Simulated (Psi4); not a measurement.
**SO (sulfur oxide), run twice**

Aim: the energy of SO (sulfur oxide) at ULCCD/6-311G (sfX2C, density fitting, density fitting for correlation).

Program for the calculation: Psi4 1.11.

2 further runs of the same task are left out: 2 set aside as unsound or not needed.

**What is known from experiment.**

Sulphur monoxide is a diatomic radical with a X ³Σ⁻ ground state. The ground-state values below come from millimetre-wave to terahertz rotational spectroscopy of the gas at room temperature, the radical being made in a DC discharge [1]. Their uncertainties are one standard deviation.

The rotational constant B of the ground vibrational level is 21523.55568 ± 0.00026 MHz for ³²S¹⁶O, 21102.73094 ± 0.00043 MHz for ³⁴S¹⁶O, 20677.80826 ± 0.00076 MHz for ³²S¹⁷O and 19929.27860 ± 0.00042 MHz for ³²S¹⁸O [1]. Zero-point vibration places B for the main species roughly 0.4% below the equilibrium constant, a difference far larger than the experimental error.

The electron spin-spin constant λ, equal to half the zero-field splitting parameter D, is 158254.386 ± 0.008 MHz (about 5.3 cm⁻¹) in ³²S¹⁶O and 158236.11 ± 0.04 MHz in ³²S¹⁸O [1]. For ¹⁷O in ³²S¹⁷O, the hyperfine structure gives a Fermi contact constant b_F of −39.784 ± 0.017 MHz, a dipolar constant c of 95.359 ± 0.030 MHz and a quadrupole coupling eQq of −3.737 ± 0.078 MHz [1].

Excited states of ³²S¹⁶O were measured by Fourier-transform ultraviolet absorption in a microwave discharge seeded with SO₂ [2]. The term energies of single vibrational levels, counted from the minimum of the ground-state potential, are 39491.262 ± 0.027 cm⁻¹ for A ³Π (v=2), 44954.26 ± 0.16 cm⁻¹ for B ³Σ⁻ (v=5) and 45420.583 ± 0.079 cm⁻¹ for C ³Π (v=1) [2]. They are therefore neither equilibrium term energies nor transition energies from the lowest level. The rotational constants of the same levels are 0.56824 ± 0.00010, 0.4738 ± 0.0005 and 0.56302 ± 0.00024 cm⁻¹ respectively [2].

The spin-orbit constant is 155.416 ± 0.016 cm⁻¹ in A (v=2) and −181.858 ± 0.092 cm⁻¹ in C (v=1), while λ is 3.051 ± 0.012 cm⁻¹ in B (v=8) [2]. The constants given for the B and C levels are deperturbed: the effect of interactions between levels has been removed through a model [2].

Morse potentials give equilibrium bond lengths of 1.77526 ± 0.00005 Å for the B state, valid up to v=14, and 1.65708 ± 0.00006 Å for the C state, valid up to v=4 [2]. Both lengths depend on the assumed form of the curve.

A further absorption band has been tentatively assigned to a ¹Π upper state. Under that assumption the state has an equilibrium term energy of 55397 ± 5 cm⁻¹, a harmonic wavenumber of 1321 ± 5 cm⁻¹ and an equilibrium rotational constant of 0.766 ± 0.010 cm⁻¹ [2]. These three constants stand or fall with the assignment.

Sources

[1] "Rare isotopic species of sulphur monoxide: the rotational spectrum in the THz region" (2015, arXiv:1509.06566)
[2] "Ultraviolet photoabsorption in the $B\,{}^3{\Sigma}^- - X\,{}^3{\Sigma}^-$ and $C\,{}^3{\Pi} - X\,{}^3{\Sigma}^-$ band systems of SO sulphur isotopologues" (2023, arXiv:2301.05230)

The runs below aren't set against these values.

### Step 1. The structure to begin with

SO has 2 atoms, charge 0, and is taken as a triplet. SMILES: `O=S`. The bond length is the measured one.

Bond lengths: O1–S2 1.481 Å.

### Step 2. First attempt

Input file calc.py:

```python
import psi4

psi4.set_memory('1600 MB')
psi4.set_num_threads(1)
psi4.core.set_output_file('output.dat', False)

geom = psi4.geometry("""
1 3
O
S 1 1.481087
""")

psi4.set_options({
    'basis': '6-311G',
    'reference': 'uhf',
    'scf_type': 'disk_df',
    'freeze_core': True,
    'cc_type': 'df',
    'relativistic': 'x2c',
})

e_tot, wfn = psi4.energy("lccd", return_wfn=True)
print(f'lccd energy: {e_tot:.10f} Eh')
```

Command:

```console
$ python calc.py
```

stdout:

```text
qcelemental.exceptions.ValidationError: Inconsistent or unspecified chg/mult: sys chg: None, frag chg: [1.0], sys mult: None, frag mult: [3]
```

It took 0.83 s on 1 thread of Intel Xeon 6975P-C (Granite Rapids), shared host; peak memory 0.13 GiB.

### Step 3. Diagnosis

The input was rejected.

The telling line is `qcelemental.exceptions.ValidationError: Inconsistent or unspecified chg/mult: sys chg: None, frag chg: [1.0], sys mult: None, frag mult: [3]`. The fault: charge and multiplicity as typed don't fit the electron count or the species meant. To mend it: charge 0 in place of 1. That is the species meant; for the charge typed, the multiplicity would have to change.

### Step 4. Try two

Input file run.py:

```python
import psi4

psi4.set_memory('1600 MB')
psi4.set_num_threads(1)
psi4.core.set_output_file('os.out', False)

m = psi4.geometry("""
0 3
O
S 1 1.481087
""")

options = {'basis': '6-311G', 'reference': 'uhf', 'scf_type': 'disk_df', 'freeze_core': True, 'cc_type': 'df', 'relativistic': 'x2c'}
psi4.set_options(options)

e_tot, wfn = psi4.energy("lccd", return_wfn=True)
print(f'total energy {e_tot:.8f} hartree = {e_tot * 27.211386:.5f} eV')
```

Command:

```console
$ python run.py
```

os.out:

```text
[...]
  Running in c2v symmetry.
[...]
  Nuclear repulsion =   45.733088580049674
[...]
  Multiplicity = 3
[...]
  Nalpha       = 13
  Nbeta        = 11
[...]
    Number of basis functions: 34
[...]
    WARNING: The X2C and Dirac Hamiltonians have substatially different eigenvalues!
             This is probably caused by the recontraction of the basis set.
[...]
   @DF-UHF iter   1:  -473.25765877709267   -4.67844e-01   1.84944e-02 DIIS/ADIIS
[...]
   @DF-UHF iter  14:  -473.32910822235783   -1.02318e-12   4.68585e-09 DIIS
[...]
   @S^2 Observed:                2.030219875E+00
[...]
    Orbital Energies [Eh]
    ---------------------
    Alpha Occupied:
       1A1   -92.306810     2A1   -20.694023     3A1    -9.120984
       1B1    -6.757634     1B2    -6.757634     4A1    -6.749167
       5A1    -1.521766     6A1    -0.961041     2B2    -0.714599
       2B1    -0.714599     7A1    -0.630355     3B2    -0.433335
       3B1    -0.433335
    Alpha Virtual:
       8A1     0.129250     4B1     0.252225     4B2     0.252225
       9A1     0.384801    10A1     0.520652     5B2     0.966568
       5B1     0.966568    11A1     1.013528    12A1     1.376839
       6B1     1.741442     6B2     1.741442    13A1     1.768717
[...]
  @DF-UHF Final Energy:  -473.32910822235783
   => Energetics <=
    Nuclear Repulsion Energy =             45.7330885800496745
    One-Electron Energy =                -744.3405254339138537
    Two-Electron Energy =                 225.2783286315063833
    Total Energy =                       -473.3291082223578314
  UHF NO Occupations:
  HONO-2 :    2 B1 1.9943584
  HONO-1 :    3 B2 1.0000000
[...]
 Multipole Moments:
 ------------------------------------------------------------------------------------
     Multipole            Electronic (a.u.)      Nuclear  (a.u.)        Total (a.u.)
 ------------------------------------------------------------------------------------
 L = 1.  Multiply by 2.5417464519 to convert [e a0] to [Debye]
 Dipole X            :          0.0000000            0.0000000            0.0000000
 Dipole Y            :          0.0000000            0.0000000            0.0000000
 Dipole Z            :          0.7607039            0.0082894            0.7689933
 Magnitude           :                                                    0.7689933
[...]
	DF-SCS-MP2 Total Energy (a.u.)     :  -473.50331329878810
	DF-SOS-MP2 Total Energy (a.u.)     :  -473.49518445318301
	DF-SCS(N)-MP2 Total Energy (a.u.)  :  -473.43948102705707
[...]
	DF-MP2 Total Energy (a.u.)         :  -473.51957098999827
[...]
```

On the terminal:

```text
total energy -473.51682414 hartree = -12885.04908 eV
```

Wall time 2.1 s (1 thread of Intel Xeon 6975P-C (Granite Rapids), shared host); peak memory 0.19 GiB.

### Step 5. Summary of results

At ULCCD/6-311G (sfX2C, density fitting, density fitting for correlation):

```
                                                  quantity          value
                                              total energy  -473.51682 Eh
HOMO energy (Hartree–Fock orbitals) (highest over α and β)      -11.79 eV
 LUMO energy (Hartree–Fock orbitals) (lowest over α and β)        0.96 eV
               correlation energy (6 core orbitals frozen)     -187.7 mEh
                         ⟨S²⟩ of the reference determinant          2.030
```
